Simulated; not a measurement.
ZnSiP$_{2}$, first-principles data

ZnSiP$_{2}$:
```
ZnSiP2
1.0
   -2.68864     2.68864     5.23304
    2.68864    -2.68864     5.23304
    2.68864     2.68864    -5.23304
Zn Si P
2 2 4
Direct
  0.75000   0.25000   0.50000
  0.00000   0.00000   0.00000
  0.25000   0.75000   0.50000
  0.50000   0.50000   0.00000
  0.14176   0.12500   0.51676
  0.60824   0.62500   0.48324
  0.37500   0.85824   0.98324
  0.87500   0.39176   0.01676
```

Space group I-42d (No. 122), chalcopyrite; conventional cell a = 5.3773 Å, b = 5.3773 Å, c = 10.4661 Å, α = 90.00°, β = 90.00°, γ = 90.00°.

Method: plane-wave PAW r²SCAN. Structure relaxed to zero pressure with the same functional. Other levels are named where they apply.

**Cell and energy**

| Property | Result |
|---|---|
| Volume per atom | 18.91 Å³ |
| Density | 3.41 g/cm³ |
| Formation energy from the elements (no fitted shifts) | -0.40 eV/atom |

**Electronic structure**

| Item | Value |
|---|---|
| Band gap | 1.55 eV (direct) |
| Valence-band maximum | at Γ |
| Conduction-band minimum | at Γ |
| Electron effective mass | 0.25, 0.25, 1.3 mₑ (principal values) |
| Hole effective mass | 0.18, 0.38, 0.38 mₑ (principal values) |
| HSE06 gap on the r²SCAN cell | 1.98 eV |

**Mechanics**

| Quantity | Value |
|---|---|
| Bulk modulus (Birch–Murnaghan fit) | 935 kbar |
| Pressure derivative B′ | 4.4 |

Measured values beside these (the calculation is for a static lattice, so differences also hold thermal and zero-point effects unless the basis says static lattice):

```tsv
quantity	measured	r²SCAN	basis and source
gap (eV)	2.10	1.55; HSE06 1.98	single crystal, optical; temperature not stated; as given in Aaron D. Martinez, Emily L. Warren, Prashun Gorai et al., Energy & Environmental Science (2015), arXiv:1506.05371
a (Å)	5.399	5.377	room temperature; 293 K; as given in Aaron D. Martinez, Emily L. Warren, Prashun Gorai et al., Energy & Environmental Science (2015), arXiv:1506.05371
c (Å)	10.450	10.466	room temperature; 293 K; as given in Aaron D. Martinez, Emily L. Warren, Prashun Gorai et al., Energy & Environmental Science (2015), arXiv:1506.05371
```

The r²SCAN relaxation kept the symmetry of its start. The references are the lowest solids computed at this level, not always the standard phases.

Potentials: the later of the program's two PAW sets.
